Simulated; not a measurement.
Superlattices of relaxed bulk KBr (Fm-3m, 37.61 Å³/atom, gap on the mesh 4.32 eV) and RbBr in the same structure; m/n counts planes of the exchanged element, first for KBr. Cell and atoms are relaxed, and the formation energy counts from both relaxed end members.

The calculation used an electronic-structure code, DFT PBE, scalar-relativistic, plane waves, PAW.

Cutoff 420 eV, Gaussian smearing of 0.02 eV, energies at zero smearing, symmetry of each start kept, no spin polarisation.

```csv
start,atoms,k mesh,formation energy (meV/atom),volume (Å³/atom),gap on the mesh (eV)
2/1 along [111],6,9×9×4,2.2,39.50,4.25
1/2 along [111],6,6×6×4,2.2,41.34,4.21
2/2 along [001],8,6×6×2,4.9,40.54,4.23
4/5 along [111],18,6×6×1,2.4,40.69,4.19
```

An odd mesh misses points on the zone edge, so a gap read on it can be too wide.

Cost: 4 runs of about 11 core-minutes in all, on Arm Neoverse N1 (shared hosts).